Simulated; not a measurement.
# Chromium, bcc under LDA: from relaxation to bulk modulus

Aim: take chromium in the bcc structure, relax it, solve it on a dense k-mesh, switch on spin-orbit coupling, then scale the cell to 7 volumes from 88 to 112 % of the relaxed one and try a fit of the equation of state. The start is antiferromagnetic (CsCl-type). The k-meshes are 11×11×11 for the relaxation; 18×18×18 for the dense run; 11×11×11 for spin-orbit coupling; 18×18×18 for the volumes. The starting cell is the deposited one, from the Crystallography Open Database.

Method: DFT LDA (PW92), plane waves (420 eV) with PAW, scalar-relativistic; the PAW data stem from PBE, with regenerated cores.

## 1. The starting structure

The structure is cubic, space group Im-3m (No. 229). The conventional cell has a = 2.884 Å, b = 2.884 Å, c = 2.884 Å, α = 90.00°, β = 90.00°, γ = 90.00°. Around Cr (site symmetry m-3m) lie 8 Cr at 2.50 Å.

Coordinates:

```
Cr
1.0
     2.88390    0.00000    0.00000
     0.00000    2.88390    0.00000
     0.00000    0.00000    2.88390
Cr
2
Direct
  0.00000 0.00000 0.00000
  0.50000 0.50000 0.50000
```

The atoms start with moments of +1.5, -1.5 μB.

## 2. Relaxation of the cell

Contents of input.yaml:

```yaml
crystal:
  lattice:
    - [2.8839, 0.0, 0.0]
    - [0.0, 2.8839, 0.0]
    - [0.0, 0.0, 2.8839]
  atoms:
    - { symbol: Cr, position: [0.0, 0.0, 0.0], spin: 1.5 }
    - { symbol: Cr, position: [0.5, 0.5, 0.5], spin: -1.5 }
hamiltonian:
  xc: lda
  pseudopotentials:
    kind: paw
    paw:
      Cr: "pseudopotentials/Cr.paw"
basis:
  ecutwfc: 420
  fft_grid_basis: typed
kpoints:
  mp_grid: { grid: [11, 11, 11], shift: [0, 0, 0] }
magnetization:
  spin_polarized: true
scf:
  occupations: { method: fermi_dirac, width: 0.05 }
relax:
  max_steps: 60
  f_tol: 0.01
  cell: {}
```

What it wrote:

```text
Warning: <dir> the record states the generating functional pbe (its physics header spells it `PBE`), which answers neither for hamiltonian.xc's functional nor for the lda family's — results may be inconsistent (PPs are generated against a specific XC)
Engine: dft, x86_64-unknown-linux-gnu
Pseudopotentials: kind: paw
Pseudopotential: Cr, paw, valence charge 14, recommended cutoff 420 eV (normal), <dir>
Functional definition: SPW92
  exchange = slater_x
  correlation = pw_c
Crystal: 2 atoms, lattice volume = 23.985 Å³
Basis set: ecut = 420 eV, 461 PW (Γ)
Bands: 20, of which v1, the nominal top of the filled ones, is band 14 counted from 1 (13 counted from 0)
Symmetry: 48 space group operations
Space group: Pm-3m (ITA 221), of the structure as read, at distance tolerance 2.9e-5 Å
Magnetic group: BNS 221.97 (UNI 1599), of the structure as read, at distance tolerance 2.9e-5 Å
k-points: 56 of 1331
Non-local potential: Cr, projectors of the file, l = 0: 3, l = 1: 2, l = 2: 3, l = 3: 1
PAW form: soft (Blöchl's): semilocal exchange-correlation on the pseudo side does not see the compensation charge
PAW frozen core: Cr, regenerated for the run's functional, and the local potential with it (the file was generated under x = pbe(κ = 0.804, μ = 0.2195149727645171), c = pbe(β = 0.06672455060314922))
PAW one-centre angular grid: Cr, 590 points (default); XC on 64 Gauss nodes
Initial density: superposition of atomic densities (chi_scale 0.1, normalization cell)
Starting moments: Σ|m| = 3 μB on 2 of 2 sites
Starting magnetic order: antiferromagnet; a translation exchanges its spin sublattices: spin-degenerate at every k-point
Initial wavefunctions: pseudopotential atomic-orbital guess
Functional: x = slater, c = lda
SCF iter   1: F=—  HF=-6650.902163 eV  |F-HF|=—  |Δ(HF+E_count)|=         —  Δρ=1.24e-1 (↑1.24e-1 ↓1.24e-1)  dr2=1.15e1  dr2_m=1.72e-1  M=0.000 μB ∫|m|=2.017 μB  β_m=0.30  ethr=3.10e-3  ⟨swp⟩=3.8  Hψ=3940  notcnv=0
Mixer restart at iter 1: flushing history
preconditioner: auto → none  [metal: Δε(μ)=0.026 eV  Ē_g=5.791 eV  σ=0.050 eV  W_gap=0.13  n_scr=6 (ndim 8)  ℏωp=26.3 eV  f_vac=0.000  D(μ)=1.03/eV (n_scr^D=6)  sad-step TF]
SCF iter   2: F=—  HF=-6647.269957 eV  |F-HF|=—  |Δ(HF+E_count)|=    3.63e0  Δρ=6.60e-2 (↑6.60e-2 ↓6.60e-2)  dr2=3.50e0  dr2_m=3.54e-2  M=0.000 μB ∫|m|=2.107 μB  β_m=0.45  ethr=3.10e-3  ⟨swp⟩=2.1  Hψ=2529  notcnv=0  defer=53
SCF iter   3: F=—  HF=-6645.913737 eV  |F-HF|=—  |Δ(HF+E_count)|=    1.36e0  Δρ=1.35e-2 (↑1.35e-2 ↓1.35e-2)  dr2=4.95e-2  dr2_m=1.35e-3  M=0.000 μB ∫|m|=2.162 μB  β_m=0.63  ethr=3.10e-3  ⟨swp⟩=2.5  Hψ=2343  notcnv=0  defer=48
SCF iter   4: F=—  HF=-6645.972209 eV  |F-HF|=—  |Δ(HF+E_count)|=         —  Δρ=2.63e-2 (↑2.63e-2 ↓2.63e-2)  dr2=2.66e-3  dr2_m=1.52e-1  M=0.000 μB ∫|m|=1.597 μB  β_m=0.63  ethr=1.77e-4  ⟨swp⟩=2.5  Hψ=2587  notcnv=0  defer=7
Mixer restart at iter 4: flushing history
SCF iter   5: F=—  HF=-6645.951306 eV  |F-HF|=—  |Δ(HF+E_count)|=   2.09e-2  Δρ=1.11e-2 (↑1.11e-2 ↓1.11e-2)  dr2=5.60e-3  dr2_m=2.51e-2  M=0.000 μB ∫|m|=1.573 μB  β_m=0.82  ethr=9.50e-6  ⟨swp⟩=2.0  Hψ=2233  notcnv=0  defer=7
SCF iter   6: F=—  HF=-6645.977535 eV  |F-HF|=—  |Δ(HF+E_count)|=   2.62e-2  Δρ=1.80e-2 (↑1.80e-2 ↓1.80e-2)  dr2=4.66e-2  dr2_m=5.60e-2  M=0.000 μB ∫|m|=1.249 μB  β_m=0.44  ethr=9.50e-6  ⟨swp⟩=2.9  Hψ=2445  notcnv=0  defer=7  recentre
SCF iter   7: F=—  HF=-6645.950210 eV  |F-HF|=—  |Δ(HF+E_count)|=   2.73e-2  Δρ=4.77e-3 (↑4.77e-3 ↓4.77e-3)  dr2=5.11e-4  dr2_m=4.85e-3  M=0.000 μB ∫|m|=1.383 μB  β_m=0.81  ethr=9.50e-6  ⟨swp⟩=2.5  Hψ=2567  notcnv=0  defer=4
SCF iter   8: F=—  HF=-6645.950098 eV  |F-HF|=—  |Δ(HF+E_count)|=   1.13e-4  Δρ=2.21e-3 (↑2.21e-3 ↓2.21e-3)  dr2=1.67e-4  dr2_m=1.02e-3  M=0.000 μB ∫|m|=1.197 μB  β_m=0.90  ethr=1.83e-6  ⟨swp⟩=2.0  Hψ=2191  notcnv=0  defer=2
SCF iter   9: F=—  HF=-6645.949960 eV  |F-HF|=—  |Δ(HF+E_count)|=   1.38e-4  Δρ=3.93e-4 (↑3.93e-4 ↓3.93e-4)  dr2=4.47e-6  dr2_m=3.24e-5  M=0.000 μB ∫|m|=1.094 μB  β_m=0.89  ethr=5.96e-7  ⟨swp⟩=2.1  Hψ=1781  notcnv=0
SCF iter  10: F=—  HF=-6645.949960 eV  |F-HF|=—  |Δ(HF+E_count)|=   6.72e-7  Δρ=1.16e-4 (↑1.16e-4 ↓1.16e-4)  dr2=5.81e-8  dr2_m=2.95e-6  M=0.000 μB ∫|m|=1.117 μB  β_m=0.90  ethr=1.59e-8  ⟨swp⟩=2.0  Hψ=1901  notcnv=0
SCF iter  11: F=—  HF=-6645.949960 eV  |F-HF|=—  |Δ(HF+E_count)|=   1.97e-7  Δρ=1.17e-5 (↑1.17e-5 ↓1.17e-5)  dr2=4.71e-9  dr2_m=2.86e-8  M=0.000 μB ∫|m|=1.123 μB  β_m=0.95  ethr=2.07e-10  ⟨swp⟩=3.0  Hψ=2179  notcnv=0
SCF iter  12: F=—  HF=-6645.949960 eV  |F-HF|=—  |Δ(HF+E_count)|=   4.93e-9  Δρ=2.91e-7 (↑2.91e-7 ↓2.91e-7)  dr2=1.84e-11  dr2_m=1.19e-11  M=0.000 μB ∫|m|=1.123 μB  β_m=0.93  ethr=1.68e-11  ⟨swp⟩=2.1  Hψ=1821  notcnv=0
SCF iter  13: F=-6645.949960 eV  HF=-6645.949960 eV  |F-HF|=3.64e-12  |Δ(HF+E_count)|=  1.91e-11  Δρ=1.09e-7 (↑1.09e-7 ↓1.09e-7)  dr2=3.43e-12  dr2_m=1.63e-12  M=0.000 μB ∫|m|=1.123 μB  ethr=1.00e-12  ⟨swp⟩=1.0  Hψ=2464  notcnv=0
SCF 1 converged in 13 iterations: F = -6645.949960 eV  dr2 = 3.43e-12
relax step   1: F+E_penalty+E_count = -6645.94996020 eV  Δ(F+E_penalty+E_count) = +0.000e0 eV  max|allowed force component| = 7.006e-46 eV/Å  Δτ_max = 0.0000 Å  P = -23.380 GPa  Ω = 23.985 Å³  (13 SCF iters, dr2 threshold 1.00e-7 eV, accepted)
[... 21 lines left out ...]
relax step   2: F+E_penalty+E_count = -6646.13927193 eV  Δ(F+E_penalty+E_count) = -1.893e-1 eV  max|allowed force component| = 0.000e0 eV/Å  Δτ_max = 0.0000 Å  P = -3.555 GPa  Ω = 21.956 Å³  energy of the carried Pulay correction = +2.006e-3 eV  (11 SCF iters, dr2 threshold 2.00e-7 eV, accepted)
[... 17 lines left out ...]
relax step   3: F+E_penalty+E_count = -6646.14238903 eV  Δ(F+E_penalty+E_count) = -3.117e-3 eV  max|allowed force component| = 3.626e-46 eV/Å  Δτ_max = 0.0000 Å  P = +0.900 GPa  Ω = 21.628 Å³  energy of the carried Pulay correction = +2.347e-3 eV  (11 SCF iters, dr2 threshold 2.00e-7 eV, accepted)
[... 15 lines left out ...]
relax step   4: F+E_penalty+E_count = -6646.14250044 eV  Δ(F+E_penalty+E_count) = -1.114e-4 eV  max|allowed force component| = 9.056e-47 eV/Å  Δτ_max = 0.0000 Å  P = -0.019 GPa  Ω = 21.694 Å³  energy of the carried Pulay correction = +2.278e-3 eV  (9 SCF iters, dr2 threshold 2.00e-7 eV, accepted)
[... 13 lines left out ...]
relax step   5: F+E_penalty+E_count = -6646.14136060 eV  Δ(F+E_penalty+E_count) = +1.140e-3 eV  max|allowed force component| = 1.811e-46 eV/Å  Δτ_max = 0.0000 Å  P = -0.136 GPa  Ω = 21.694 Å³  stress off target by 1.36e-1 GPa  SCF on the basis re-selected at this cell (its energy is not comparable with the rows above)  (8 SCF iters)
[... 17 lines left out ...]
relax step   6: F+E_penalty+E_count = -6646.14137400 eV  Δ(F+E_penalty+E_count) = -1.340e-5 eV  max|allowed force component| = 3.623e-46 eV/Å  Δτ_max = 0.0000 Å  P = +0.000 GPa  Ω = 21.684 Å³  energy of the carried Pulay correction = +9.287e-6 eV  (9 SCF iters, dr2 threshold 4.61e-8 eV, accepted)
[... 9 lines left out ...]
relax step   7: F+E_penalty+E_count = -6646.14136764 eV  Δ(F+E_penalty+E_count) = +6.363e-6 eV  max|allowed force component| = 7.246e-46 eV/Å  Δτ_max = 0.0000 Å  P = -0.000 GPa  Ω = 21.684 Å³  stress off target by 4.88e-4 GPa  SCF on the basis re-selected at this cell (its energy is not comparable with the rows above)  (5 SCF iters)
basis re-selected at this cell: Δ(F+E_penalty+E_count) = +6.363e-6 eV, ΔP = -0.001 GPa vs the last step (what re-selecting the basis moved, of the pressure what is left beyond the Pulay correction that the steps carried, after the strain that the cell walked since its last selection, with what the two solves' SCF thresholds leave and, on support functions, any second-order correction that the steps lacked; it is no measure of the basis error at this ecutwfc). This SCF's stress stands 4.88e-4 GPa from its target on what of the cell is left free (relax.cell.stress_tol is 5.00e-2 GPa) and its largest allowed force component is 7.25e-46 eV/Å (relax.f_tol is 1.00e-2 eV/Å): within both
SCF converged after 5 iterations
Magnetization: 0.0000 μB (14.0000 up, 14.0000 down)
Absolute magnetization: 0.0000 μB (∫|ρ↑−ρ↓|, with the PAW one-centre terms)
Spin contamination: 0.0000 ħ² per cell (⟨S²⟩ above its minimum at these occupations)
Per-site moments (μB) at R_I (Å): [(-4.5386242824130015e-8, 0.9961747777263029), (4.5386242824130015e-8, 0.9961747777263029)]
Free energy (F): -6646.141368 eV
Harris-Foulkes:  -6646.141368 eV  (|F-HF|=2.73e-12)
Internal energy: -6646.129902 eV  (E = F + TS)
E sigma→0 (E₀):  -6646.135635 eV
Entropy (-TS):   -0.011466 eV (-5.733 meV/atom)
Fermi energy:    20.539708 eV
--- Per-component energies (eV) ---
  E_band       = -253.222625
  E_kinetic    = 691.167659
  E_local      = -2248.282607  (includes V_loc(G=0)·N_el)
  E_nonlocal   = 167.288583
  E_hartree    = 988.574018
  E_xc         = -279.898523
  E_vxc        = -359.094913  (∫ρ·V_xc dr)
  E_paw        = -2282.412146  (= ΣΔE_a)
  E_vpaw       = -481.449883  (= ΣTr[D̂ρ^β])
  E_aug_tail   = 0.000632  (compensation charges beyond the density's cutoff)
  E_ewald      = -3683.297768
  E_core_change = 0.730249  (= ΣΔE_core)
  E_smearing   = -0.011466  (= −TS)
  E_closure    = -0.000000  (closes the sum)
  Σ components = -6646.141368   (vs F -6646.141368, Δ=0.00e0)
--- Forces (eV/Å), atoms counted from 1 ---
  atom   1  Cr    -0.00000000     0.00000000    -0.00000000
  atom   2  Cr    -0.00000000    -0.00000000     0.00000000
  max |Σ_I F_I| component: 1.45e-29 eV/Å
--- Stress (GPa, compression-positive) ---
       -0.000488       0.000000      -0.000000
        0.000000      -0.000488       0.000000
       -0.000000       0.000000      -0.000488
  P = ⅓ Tr σ = -0.0005 GPa (-0.005 kbar)
--- Relaxed structure (5 steps of the walk, 5 accepted, 2 SCFs on fresh bases) ---
  F+E_penalty+E_count = -6646.14136764 eV   max|allowed force component| = 7.246e-46 eV/Å   (the final SCF, on the basis selected at the relaxed cell)
  cell:  # Å, volume = 21.6842 Å³
    - [2.7885661870554985, 1.219755631445249e-33, -1.2839532962581572e-34]
    - [7.0617431294198645e-34, 2.7885661870554985, 1.2839532962581572e-34]
    - [-5.1358131850326295e-34, 1.2839532962581572e-34, 2.7885661870554985]
  atoms:
    - { symbol: Cr, position: [0.0, 0.0, 0.0] }
    - { symbol: Cr, position: [0.5, 0.5, 0.5] }
```

Wall time 25 s (1 thread of an x86-64 CPU, shared host); peak memory 0.46 GiB.

Step by step:

```
step  energy change (meV/atom)  largest force (eV/Å)  pressure (GPa)  volume (Å³/atom)
   1                      0.00                0.0000          -23.38            11.993
   2                    -94.66                0.0000           -3.56            10.978
   3                    -96.21                0.0000            0.90            10.814
   4                    -96.27                0.0000           -0.02            10.847
   5                    -95.70                0.0000           -0.14            10.847
   6                    -95.71                0.0000            0.00            10.842
   7                    -95.70                0.0000            0.00            10.842
```

Steps that repeat a cell are solved on a basis chosen anew, so their changes of energy are no gain of the relaxation.

Changes in the cell that was computed:

|  | before | after | change |
| --- | --- | --- | --- |
| a (Å) | 2.884 | 2.789 | -3.3 % |
| b (Å) | 2.884 | 2.789 | -3.3 % |
| c (Å) | 2.884 | 2.789 | -3.3 % |
| volume (Å³/atom) | 11.993 | 10.842 | -9.6 % |
| shortest distance (Å) | 2.498 | 2.415 | -3.3 % |
| space group (spins left aside) | Im-3m | Im-3m | same |

## 3. Single point on a dense mesh

Contents of input.yaml:

```yaml
crystal:
  lattice:
    - [2.7885661871, 0.0, 0.0]
    - [0.0, 2.7885661871, 0.0]
    - [0.0, 0.0, 2.7885661871]
  atoms:
    - { symbol: Cr, position: [0.0, 0.0, 0.0], spin: 1.5 }
    - { symbol: Cr, position: [0.5, 0.5, 0.5], spin: -1.5 }
hamiltonian:
  xc: lda
  pseudopotentials:
    kind: paw
    paw:
      Cr: "pseudopotentials/Cr.paw"
basis:
  ecutwfc: 420
  fft_grid_basis: typed
kpoints:
  mp_grid: { grid: [18, 18, 18], shift: [0, 0, 0] }
magnetization:
  spin_polarized: true
scf:
  occupations: { method: fermi_dirac, width: 0.05 }
```

What it wrote, shortened:

```text
Warning: <dir> the record states the generating functional pbe (its physics header spells it `PBE`), which answers neither for hamiltonian.xc's functional nor for the lda family's — results may be inconsistent (PPs are generated against a specific XC)
[...]
Pseudopotentials: kind: paw
Pseudopotential: Cr, paw, valence charge 14, recommended cutoff 420 eV (normal), <dir>
Functional definition: SPW92
[...]
Crystal: 2 atoms, lattice volume = 21.684 Å³
Basis set: ecut = 420 eV, 437 PW (Γ)
Bands: 20, of which v1, the nominal top of the filled ones, is band 14 counted from 1 (13 counted from 0)
Symmetry: 48 space group operations
Space group: Pm-3m (ITA 221), of the structure as read, at distance tolerance 2.8e-5 Å
Magnetic group: BNS 221.97 (UNI 1599), of the structure as read, at distance tolerance 2.8e-5 Å
k-points: 220 of 5832
[...]
Starting moments: Σ|m| = 3 μB on 2 of 2 sites
Starting magnetic order: antiferromagnet; a translation exchanges its spin sublattices: spin-degenerate at every k-point
[...]
spin-set hold released at iteration 9 (site moments contracting): the magnetisation degrees of freedom join the quasi-Newton model from the next iteration; the mixer history was flushed
[...]
SCF iter  22: F=-6646.139263 eV  HF=-6646.139263 eV  |F-HF|=2.73e-12  |Δ(HF+E_count)|=  3.28e-10  Δρ=1.16e-7 (↑6.42e-8 ↓1.16e-7)  dr2=1.52e-12  dr2_m=1.28e-12  M=0.000 μB ∫|m|=0.000 μB  ethr=1.00e-12  ⟨swp⟩=1.0  Hψ=25209  notcnv=0
[...]
WARN: the starting moments were not kept: the SCF closed with an absolute magnetisation of 2.2e-7 μB, where they sum to 3 μB in size (2 sites). That is at most 0.1 of that sum. Measured as dr2_m measures the in/out step, that magnetisation stands 2.6e-14 eV from none, at or under the [...]
SCF converged after 13 iterations
Magnetization: 0.0000 μB (14.0000 up, 14.0000 down)
Absolute magnetization: 0.0000 μB (∫|ρ↑−ρ↓|, with the PAW one-centre terms)
Spin contamination: 0.0000 ħ² per cell (⟨S²⟩ above its minimum at these occupations)
Per-site moments (μB) at R_I (Å): [(1.0504675353687175e-7, 0.9961747777422003), (-1.0504675353687175e-7, 0.9961747777422003)]
Free energy (F): -6646.139263 eV
[...]
E sigma→0 (E₀):  -6646.133698 eV
Entropy (-TS):   -0.011130 eV (-5.565 meV/atom)
Fermi energy:    20.580180 eV
[...]
--- Band table (eV; the first three rows and the last of 440) ---
[... band rows left out ...]
[...]
```

Run time: 54 s. Hardware: 1 thread of an x86-64 CPU, shared host; peak memory 0.62 GiB.

## 4. With spin-orbit coupling

Contents of input.yaml:

```yaml
crystal:
  lattice:
    - [2.7885661871, 0.0, 0.0]
    - [0.0, 2.7885661871, 0.0]
    - [0.0, 0.0, 2.7885661871]
  atoms:
    - { symbol: Cr, position: [0.0, 0.0, 0.0], spin: 1.5, spin_axis: [0, 0, 1] }
    - { symbol: Cr, position: [0.5, 0.5, 0.5], spin: -1.5, spin_axis: [0, 0, 1] }
hamiltonian:
  xc: lda
  pseudopotentials:
    kind: paw_fr
    paw:
      Cr: "pseudopotentials/Cr.paw"
basis:
  ecutwfc: 420
  fft_grid_basis: typed
kpoints:
  mp_grid: { grid: [11, 11, 11], shift: [0, 0, 0] }
magnetization:
  noncollinear: true
  spin_orbit: true
scf:
  occupations: { method: fermi_dirac, width: 0.05 }
```

What it wrote, shortened:

```text
Warning: <dir> the record states the generating functional pbe (its physics header spells it `PBE`), which answers neither for hamiltonian.xc's functional nor for the lda family's — results may be inconsistent (PPs are generated against a specific XC)
[...]
Pseudopotentials: kind: paw_fr
Pseudopotential: Cr, paw_fr, valence charge 14, recommended cutoff 420 eV (normal), <dir>
Functional definition: SPW92
[...]
Crystal: 2 atoms, lattice volume = 21.684 Å³
Basis set: ecut = 420 eV, 437 PW (Γ)
Bands: 36, of which v1, the nominal top of the filled ones, is band 28 counted from 1 (27 counted from 0)
Symmetry: 16 space group operations + 16 with time reversal
Magnetic group: BNS 128.410 (UNI 1070), of the structure as read, at distance tolerance 2.8e-5 Å
k-points: 126 of 1331
Projection manifold: j_resolved (fully-relativistic pseudo-atomic orbitals)
[...]
Starting moments: Σ|m| = 3 μB on 2 of 2 sites
[...]
SCF iter   1: F=—  HF=-6649.529426 eV  |F-HF|=—  |Δ(HF+E_count)|=         —  Δρ=2.53e-1  dr2=1.09e1  dr2_m=1.28e0  ethr=3.10e-3  |M|=3.47e-16 ∫|m|=1.55e0 μB  |m|>n=0.0e0 m-floor=2.6e-2 τ_xc=0.0e0  β_m=0.30  ⟨swp⟩=6.3  Hψ=20538  notcnv=0
[...]
spin-set hold released at iteration 14 (site moments contracting): the magnetisation degrees of freedom join the quasi-Newton model from the next iteration; the mixer history was flushed
[...]
SCF iter  23: F=-6646.362946 eV  HF=-6646.362946 eV  |F-HF|=1.16e-10  |Δ(HF+E_count)|=  5.41e-10  Δρ=9.10e-7  dr2=1.29e-10  dr2_m=3.45e-12  ethr=4.64e-12  |M|=1.03e-21 ∫|m|=9.68e-6 μB  |m|>n=0.0e0 m-floor=1.5e-3 τ_xc=6.0e-30  ⟨swp⟩=2.9  Hψ=9500  notcnv=0
WARN: the starting moments were not kept: the SCF closed with an absolute magnetisation of 9.6e-6 μB, where they sum to 3 μB in size (2 sites). That is at most 0.1 of that sum. Measured as dr2_m measures the in/out step, that magnetisation stands 5.2e-11 eV from none, at or under the [...]
SCF converged after 23 iterations
Magnetization: |M| = 0.0000 μB,  M = (+0.0000, +0.0000, +0.0000) μB
Absolute magnetization: 0.0000 μB (∫|m|, with the PAW one-centre terms)
  site 0: m = (+0.0000, +0.0000, +0.0000) μB, |m| = 0.0000 μB  (R = 1.00 Å)
  site 1: m = (-0.0000, -0.0000, -0.0000) μB, |m| = 0.0000 μB  (R = 1.00 Å)
Free energy (F): -6646.362946 eV
[...]
E sigma→0 (E₀):  -6646.357225 eV
Entropy (-TS):   -0.011442 eV (-5.721 meV/atom)
Fermi energy:    20.540431 eV
[...]
```

It took 71 s on 1 thread of an x86-64 CPU, shared host; peak memory 0.65 GiB.

With and without spin-orbit coupling:

```
                          scalar-relativistic      with spin-orbit coupling
         k-mesh                      18×18×18                      11×11×11
gap on the mesh  none (levels filled in part)  none (levels filled in part)
 magnetic state                  non-magnetic                  non-magnetic
```

The meshes differ, so small differences between the columns need not come from spin-orbit coupling.

(Continued in part 2 of 2.)
